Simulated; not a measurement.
# BH₃Cl (doublet): PBE, revPBE, r2SCAN, PBE0 over a scan of the distance B1–H4 along a hydrogen transfer, cc-pVDZ, part 2 of 4

Gaussian basis; cc-pVDZ, all electrons in the functionals. The steps go on from the part before.

### Step 13. revPBE, 1.238 Å

Input file in.yaml:

```yaml
crystal:
  periodic: [false, false, false]
  atoms:
    - {symbol: B, position_ang: [-2.053809, 0.000000, 0.000000]}
    - {symbol: H, position_ang: [-2.650542, 1.033571, 0.000000]}
    - {symbol: H, position_ang: [-2.650542, -1.033571, 0.000000]}
    - {symbol: H, position_ang: [-0.815809, 0.000000, 0.000000]}
    - {symbol: Cl, position_ang: [0.800191, 0.000000, 0.000000]}
basis:
  gaussian: {orbitals: cc-pVDZ}
magnetization: {spin_polarized: true, initial_magnetization: 1}
hamiltonian: {xc: {name: revPBE}}
```

Run with:

```console
$ dft run in.yaml --threads 1 --pin off --events-out ev --progress --plain --max-ram 2393MiB
```

The program printed, shortened:

```text
Functional definition: revPBE
  name "revPBE"
  cite "Zhang & Yang, Phys. Rev. Lett. 80, 890 (1998) doi:10.1103/PhysRevLett.80.890"
  cite "Perdew, Burke & Ernzerhof, Phys. Rev. Lett. 77, 3865 (1996) doi:10.1103/PhysRevLett.77.3865"
[...]
592 factors; their error is unknown
[...]
mean field -13242.56562123 eV, -486.6553104467 hartree, gradient 1.8e-5 eV, S^2 0.752079; 0 other end points of the search recorded, 0 dependent functions left out
reference -13242.56565557 eV, -486.6553117089 hartree; 13, 12 occupied and 34, 35 virtual orbitals, 592 factors
Total energy: -13242.56565557 eV, -486.6553117089 hartree
```

It took 1.2 s on 1 thread of Arm Neoverse V1, shared host.

From the report: ⟨S²⟩ of the determinant 0.752 (pure doublet: 0.75).

From 1.194 Å: -1.2 kcal/mol.

### Step 14. revPBE, 1.282 Å

Input file in.yaml:

```yaml
crystal:
  periodic: [false, false, false]
  atoms:
    - {symbol: B, position_ang: [-2.054708, 0.000000, 0.000000]}
    - {symbol: H, position_ang: [-2.651442, 1.033571, 0.000000]}
    - {symbol: H, position_ang: [-2.651442, -1.033571, 0.000000]}
    - {symbol: H, position_ang: [-0.772708, 0.000000, 0.000000]}
    - {symbol: Cl, position_ang: [0.799292, 0.000000, 0.000000]}
basis:
  gaussian: {orbitals: cc-pVDZ}
magnetization: {spin_polarized: true, initial_magnetization: 1}
hamiltonian: {xc: {name: revPBE}}
```

Launched as before.

The program printed, shortened:

```text
Functional definition: revPBE
  name "revPBE"
  cite "Zhang & Yang, Phys. Rev. Lett. 80, 890 (1998) doi:10.1103/PhysRevLett.80.890"
  cite "Perdew, Burke & Ernzerhof, Phys. Rev. Lett. 77, 3865 (1996) doi:10.1103/PhysRevLett.77.3865"
[...]
592 factors; their error is unknown
[...]
mean field -13242.58415685 eV, -486.6559916183 hartree, gradient 1.6e-5 eV, S^2 0.752229; 0 other end points of the search recorded, 0 dependent functions left out
reference -13242.58419132 eV, -486.6559928852 hartree; 13, 12 occupied and 34, 35 virtual orbitals, 592 factors
Total energy: -13242.58419132 eV, -486.6559928852 hartree
```

Wall time 1.1 s (1 thread of Arm Neoverse V1, shared host).

From the report: ⟨S²⟩ of the determinant 0.752 (pure doublet: 0.75).

From 1.194 Å: -1.6 kcal/mol.

### Step 15. revPBE, 1.327 Å

Input file in.yaml:

```yaml
crystal:
  periodic: [false, false, false]
  atoms:
    - {symbol: B, position_ang: [-2.055629, 0.000000, 0.000000]}
    - {symbol: H, position_ang: [-2.652362, 1.033571, 0.000000]}
    - {symbol: H, position_ang: [-2.652362, -1.033571, 0.000000]}
    - {symbol: H, position_ang: [-0.728629, 0.000000, 0.000000]}
    - {symbol: Cl, position_ang: [0.798371, 0.000000, 0.000000]}
basis:
  gaussian: {orbitals: cc-pVDZ}
magnetization: {spin_polarized: true, initial_magnetization: 1}
hamiltonian: {xc: {name: revPBE}}
```

The command is unchanged.

The program printed, shortened:

```text
Functional definition: revPBE
  name "revPBE"
  cite "Zhang & Yang, Phys. Rev. Lett. 80, 890 (1998) doi:10.1103/PhysRevLett.80.890"
  cite "Perdew, Burke & Ernzerhof, Phys. Rev. Lett. 77, 3865 (1996) doi:10.1103/PhysRevLett.77.3865"
[...]
592 factors; their error is unknown
[...]
mean field -13242.57905016 eV, -486.6558039509 hartree, gradient 1.6e-5 eV, S^2 0.752381; 0 other end points of the search recorded, 0 dependent functions left out
reference -13242.57908480 eV, -486.6558052239 hartree; 13, 12 occupied and 34, 35 virtual orbitals, 592 factors
Total energy: -13242.57908480 eV, -486.6558052239 hartree
```

Run time: 1.1 s. Hardware: 1 thread of Arm Neoverse V1, shared host.

From the report: ⟨S²⟩ of the determinant 0.752 (pure doublet: 0.75).

From 1.194 Å: -1.5 kcal/mol.

### Step 16. revPBE, 1.371 Å

Input file in.yaml:

```yaml
crystal:
  periodic: [false, false, false]
  atoms:
    - {symbol: B, position_ang: [-2.056528, 0.000000, 0.000000]}
    - {symbol: H, position_ang: [-2.653262, 1.033571, 0.000000]}
    - {symbol: H, position_ang: [-2.653262, -1.033571, 0.000000]}
    - {symbol: H, position_ang: [-0.685528, 0.000000, 0.000000]}
    - {symbol: Cl, position_ang: [0.797472, 0.000000, 0.000000]}
basis:
  gaussian: {orbitals: cc-pVDZ}
magnetization: {spin_polarized: true, initial_magnetization: 1}
hamiltonian: {xc: {name: revPBE}}
```

Same command.

The program printed, shortened:

```text
Functional definition: revPBE
  name "revPBE"
  cite "Zhang & Yang, Phys. Rev. Lett. 80, 890 (1998) doi:10.1103/PhysRevLett.80.890"
  cite "Perdew, Burke & Ernzerhof, Phys. Rev. Lett. 77, 3865 (1996) doi:10.1103/PhysRevLett.77.3865"
[...]
592 factors; their error is unknown
[...]
mean field -13242.55601225 eV, -486.6549573234 hartree, gradient 1.6e-5 eV, S^2 0.752509; 0 other end points of the search recorded, 0 dependent functions left out
reference -13242.55604708 eV, -486.6549586035 hartree; 13, 12 occupied and 34, 35 virtual orbitals, 592 factors
Total energy: -13242.55604708 eV, -486.6549586035 hartree
```

It took 1.1 s on 1 thread of Arm Neoverse V1, shared host.

From the report: ⟨S²⟩ of the determinant 0.753 (pure doublet: 0.75).

From 1.194 Å: -0.9 kcal/mol.

### Step 17. revPBE, 1.415 Å

Input file in.yaml:

```yaml
crystal:
  periodic: [false, false, false]
  atoms:
    - {symbol: B, position_ang: [-2.057428, 0.000000, 0.000000]}
    - {symbol: H, position_ang: [-2.654162, 1.033571, 0.000000]}
    - {symbol: H, position_ang: [-2.654162, -1.033571, 0.000000]}
    - {symbol: H, position_ang: [-0.642428, 0.000000, 0.000000]}
    - {symbol: Cl, position_ang: [0.796572, 0.000000, 0.000000]}
basis:
  gaussian: {orbitals: cc-pVDZ}
magnetization: {spin_polarized: true, initial_magnetization: 1}
hamiltonian: {xc: {name: revPBE}}
```

Same command.

The program printed, shortened:

```text
Functional definition: revPBE
  name "revPBE"
  cite "Zhang & Yang, Phys. Rev. Lett. 80, 890 (1998) doi:10.1103/PhysRevLett.80.890"
  cite "Perdew, Burke & Ernzerhof, Phys. Rev. Lett. 77, 3865 (1996) doi:10.1103/PhysRevLett.77.3865"
[...]
592 factors; their error is unknown
[...]
mean field -13242.51788025 eV, -486.6535559981 hartree, gradient 1.6e-5 eV, S^2 0.752598; 0 other end points of the search recorded, 0 dependent functions left out
reference -13242.51791529 eV, -486.6535572857 hartree; 13, 12 occupied and 34, 35 virtual orbitals, 592 factors
Total energy: -13242.51791529 eV, -486.6535572857 hartree
```

Wall time 1.1 s (1 thread of Arm Neoverse V1, shared host).

From the report: ⟨S²⟩ of the determinant 0.753 (pure doublet: 0.75).

From 1.194 Å: -0.1 kcal/mol.

### Step 18. revPBE, 1.460 Å

Input file in.yaml:

```yaml
crystal:
  periodic: [false, false, false]
  atoms:
    - {symbol: B, position_ang: [-2.058349, 0.000000, 0.000000]}
    - {symbol: H, position_ang: [-2.655082, 1.033571, 0.000000]}
    - {symbol: H, position_ang: [-2.655082, -1.033571, 0.000000]}
    - {symbol: H, position_ang: [-0.598349, 0.000000, 0.000000]}
    - {symbol: Cl, position_ang: [0.795651, 0.000000, 0.000000]}
basis:
  gaussian: {orbitals: cc-pVDZ}
magnetization: {spin_polarized: true, initial_magnetization: 1}
hamiltonian: {xc: {name: revPBE}}
```

Launched as before.

The program printed, shortened:

```text
Functional definition: revPBE
  name "revPBE"
  cite "Zhang & Yang, Phys. Rev. Lett. 80, 890 (1998) doi:10.1103/PhysRevLett.80.890"
  cite "Perdew, Burke & Ernzerhof, Phys. Rev. Lett. 77, 3865 (1996) doi:10.1103/PhysRevLett.77.3865"
[...]
592 factors; their error is unknown
[...]
mean field -13242.46296829 eV, -486.6515380210 hartree, gradient 1.6e-5 eV, S^2 0.752635; 3 other end points of the search recorded, 0 dependent functions left out
reference -13242.46300355 eV, -486.6515393165 hartree; 13, 12 occupied and 34, 35 virtual orbitals, 592 factors
Total energy: -13242.46300355 eV, -486.6515393165 hartree
```

It took 2.1 s on 1 thread of Arm Neoverse V1, shared host.

From the report: ⟨S²⟩ of the determinant 0.753 (pure doublet: 0.75).

From 1.194 Å: +1.2 kcal/mol.

### Step 19. revPBE, 1.504 Å

Input file in.yaml:

```yaml
crystal:
  periodic: [false, false, false]
  atoms:
    - {symbol: B, position_ang: [-2.059248, 0.000000, 0.000000]}
    - {symbol: H, position_ang: [-2.655982, 1.033571, 0.000000]}
    - {symbol: H, position_ang: [-2.655982, -1.033571, 0.000000]}
    - {symbol: H, position_ang: [-0.555248, 0.000000, 0.000000]}
    - {symbol: Cl, position_ang: [0.794752, 0.000000, 0.000000]}
basis:
  gaussian: {orbitals: cc-pVDZ}
magnetization: {spin_polarized: true, initial_magnetization: 1}
hamiltonian: {xc: {name: revPBE}}
```

Launched as before.

The program printed, shortened:

```text
Functional definition: revPBE
  name "revPBE"
  cite "Zhang & Yang, Phys. Rev. Lett. 80, 890 (1998) doi:10.1103/PhysRevLett.80.890"
  cite "Perdew, Burke & Ernzerhof, Phys. Rev. Lett. 77, 3865 (1996) doi:10.1103/PhysRevLett.77.3865"
[...]
592 factors; their error is unknown
[...]
mean field -13242.39001480 eV, -486.6488570296 hartree, gradient 1.5e-5 eV, S^2 0.752618; 3 other end points of the search recorded, 0 dependent functions left out
reference -13242.39005026 eV, -486.6488583327 hartree; 13, 12 occupied and 34, 35 virtual orbitals, 592 factors
Total energy: -13242.39005026 eV, -486.6488583327 hartree
```

It took 2 s on 1 thread of Arm Neoverse V1, shared host.

From the report: ⟨S²⟩ of the determinant 0.753 (pure doublet: 0.75).

From 1.194 Å: +2.9 kcal/mol.

### Step 20. r2SCAN, 1.110 Å

Input file in.yaml:

```yaml
crystal:
  periodic: [false, false, false]
  atoms:
    - {symbol: B, position_ang: [-2.051191, 0.000000, 0.000000]}
    - {symbol: H, position_ang: [-2.647924, 1.033571, 0.000000]}
    - {symbol: H, position_ang: [-2.647924, -1.033571, 0.000000]}
    - {symbol: H, position_ang: [-0.941191, 0.000000, 0.000000]}
    - {symbol: Cl, position_ang: [0.802809, 0.000000, 0.000000]}
basis:
  gaussian: {orbitals: cc-pVDZ}
magnetization: {spin_polarized: true, initial_magnetization: 1}
hamiltonian: {xc: {name: r2SCAN}}
output: {forces: true}
```

Launched as before.

The program printed:

```text
Functional definition: r2SCAN
  name "r2SCAN"
  cite "Furness, Kaplan, Ning, Perdew & Sun, J. Phys. Chem. Lett. 11, 8208 (2020) doi:10.1021/acs.jpclett.0c02405"
  cite "Furness, Kaplan, Ning, Perdew & Sun, J. Phys. Chem. Lett. 11, 9248 (2020) doi:10.1021/acs.jpclett.0c03077"
  parent r2scan
  parameter k0 = 0.174
  parameter k1 = 0.065
  parameter a1 = 4.9479
  exchange = r2scan_x(k0 = k0, k1 = k1, a1 = a1)
  correlation = r2scan_c
592 factors; their error is unknown
mean field evaluation 1: about -13242.4927 eV, gradient 9.8e0 eV
mean field evaluation 2: about -13242.3835 eV, gradient 1.1e1 eV
mean field evaluation 4: about -13243.3673 eV, gradient 3.7e-1 eV
mean field evaluation 8: about -13243.3360 eV, gradient 1.3e-2 eV
mean field evaluation 16: about -13241.3469 eV, gradient 7.4e0 eV
mean field -13243.33604896 eV, -486.6836231438 hartree, gradient 2.8e-5 eV, S^2 0.753777; 1 other end points of the search recorded, 0 dependent functions left out
the calculation of the forces begins
reference -13243.33605725 eV, -486.6836234482 hartree; 13, 12 occupied and 34, 35 virtual orbitals, 592 factors
Total energy: -13243.33605725 eV, -486.6836234482 hartree
Atom 0 at    -2.051191     0.000000     0.000000 Å, force    -4.427988    -0.000000     0.000000 eV/Å
Atom 1 at    -2.647924     1.033571     0.000000 Å, force     0.119015     0.310439    -0.000000 eV/Å
Atom 2 at    -2.647924    -1.033571     0.000000 Å, force     0.119015    -0.310439    -0.000000 eV/Å
Atom 3 at    -0.941191     0.000000     0.000000 Å, force     3.695305     0.000000    -0.000000 eV/Å
Atom 4 at     0.802809     0.000000     0.000000 Å, force     0.494654    -0.000000     0.000000 eV/Å
Dipole moment:    -0.424072    -0.000000     0.000000 e Å
```

Wall time 2.8 s (1 thread of Arm Neoverse V1, shared host).

From the report: ⟨S²⟩ of the determinant 0.754 (pure doublet: 0.75).

### Step 21. r2SCAN, 1.194 Å

Input file in.yaml:

```yaml
crystal:
  periodic: [false, false, false]
  atoms:
    - {symbol: B, position_ang: [-2.052898, 0.000000, 0.000000]}
    - {symbol: H, position_ang: [-2.649631, 1.033571, 0.000000]}
    - {symbol: H, position_ang: [-2.649631, -1.033571, 0.000000]}
    - {symbol: H, position_ang: [-0.859433, 0.000000, 0.000000]}
    - {symbol: Cl, position_ang: [0.801102, 0.000000, 0.000000]}
basis:
  gaussian: {orbitals: cc-pVDZ}
magnetization: {spin_polarized: true, initial_magnetization: 1}
hamiltonian: {xc: {name: r2SCAN}}
```

The command is unchanged.

The program printed, shortened:

```text
Functional definition: r2SCAN
  name "r2SCAN"
  cite "Furness, Kaplan, Ning, Perdew & Sun, J. Phys. Chem. Lett. 11, 8208 (2020) doi:10.1021/acs.jpclett.0c02405"
  cite "Furness, Kaplan, Ning, Perdew & Sun, J. Phys. Chem. Lett. 11, 9248 (2020) doi:10.1021/acs.jpclett.0c03077"
  parent r2scan
[...]
592 factors; their error is unknown
[...]
mean field -13243.54262686 eV, -486.6912147415 hartree, gradient 3.0e-5 eV, S^2 0.754146; 0 other end points of the search recorded, 0 dependent functions left out
reference -13243.54263516 eV, -486.6912150464 hartree; 13, 12 occupied and 34, 35 virtual orbitals, 592 factors
Total energy: -13243.54263516 eV, -486.6912150464 hartree
```

It took 2.5 s on 1 thread of Arm Neoverse V1, shared host.

From the report: ⟨S²⟩ of the determinant 0.754 (pure doublet: 0.75).

### Step 22. r2SCAN, 1.238 Å

Input file in.yaml:

```yaml
crystal:
  periodic: [false, false, false]
  atoms:
    - {symbol: B, position_ang: [-2.053809, 0.000000, 0.000000]}
    - {symbol: H, position_ang: [-2.650542, 1.033571, 0.000000]}
    - {symbol: H, position_ang: [-2.650542, -1.033571, 0.000000]}
    - {symbol: H, position_ang: [-0.815809, 0.000000, 0.000000]}
    - {symbol: Cl, position_ang: [0.800191, 0.000000, 0.000000]}
basis:
  gaussian: {orbitals: cc-pVDZ}
magnetization: {spin_polarized: true, initial_magnetization: 1}
hamiltonian: {xc: {name: r2SCAN}}
```

Same command.

The program printed, shortened:

```text
Functional definition: r2SCAN
  name "r2SCAN"
  cite "Furness, Kaplan, Ning, Perdew & Sun, J. Phys. Chem. Lett. 11, 8208 (2020) doi:10.1021/acs.jpclett.0c02405"
  cite "Furness, Kaplan, Ning, Perdew & Sun, J. Phys. Chem. Lett. 11, 9248 (2020) doi:10.1021/acs.jpclett.0c03077"
  parent r2scan
[...]
592 factors; their error is unknown
[...]
mean field -13243.58840735 eV, -486.6928971435 hartree, gradient 2.5e-5 eV, S^2 0.754356; 0 other end points of the search recorded, 0 dependent functions left out
reference -13243.58841566 eV, -486.6928974490 hartree; 13, 12 occupied and 34, 35 virtual orbitals, 592 factors
Total energy: -13243.58841566 eV, -486.6928974490 hartree
```

Run time: 2.6 s. Hardware: 1 thread of Arm Neoverse V1, shared host.

From the report: ⟨S²⟩ of the determinant 0.754 (pure doublet: 0.75).

From 1.194 Å: -1.1 kcal/mol.

### Step 23. r2SCAN, 1.282 Å

Input file in.yaml:

```yaml
crystal:
  periodic: [false, false, false]
  atoms:
    - {symbol: B, position_ang: [-2.054708, 0.000000, 0.000000]}
    - {symbol: H, position_ang: [-2.651442, 1.033571, 0.000000]}
    - {symbol: H, position_ang: [-2.651442, -1.033571, 0.000000]}
    - {symbol: H, position_ang: [-0.772708, 0.000000, 0.000000]}
    - {symbol: Cl, position_ang: [0.799292, 0.000000, 0.000000]}
basis:
  gaussian: {orbitals: cc-pVDZ}
magnetization: {spin_polarized: true, initial_magnetization: 1}
hamiltonian: {xc: {name: r2SCAN}}
```

Same command.

The program printed, shortened:

```text
Functional definition: r2SCAN
  name "r2SCAN"
  cite "Furness, Kaplan, Ning, Perdew & Sun, J. Phys. Chem. Lett. 11, 8208 (2020) doi:10.1021/acs.jpclett.0c02405"
  cite "Furness, Kaplan, Ning, Perdew & Sun, J. Phys. Chem. Lett. 11, 9248 (2020) doi:10.1021/acs.jpclett.0c03077"
  parent r2scan
[...]
592 factors; their error is unknown
[...]
mean field -13243.60419005 eV, -486.6934771468 hartree, gradient 3.2e-5 eV, S^2 0.754553; 0 other end points of the search recorded, 0 dependent functions left out
reference -13243.60419838 eV, -486.6934774530 hartree; 13, 12 occupied and 34, 35 virtual orbitals, 592 factors
Total energy: -13243.60419838 eV, -486.6934774530 hartree
```

Run time: 2.5 s. Hardware: 1 thread of Arm Neoverse V1, shared host.

From the report: ⟨S²⟩ of the determinant 0.755 (pure doublet: 0.75).

From 1.194 Å: -1.4 kcal/mol.

[end of part 2 of 4]
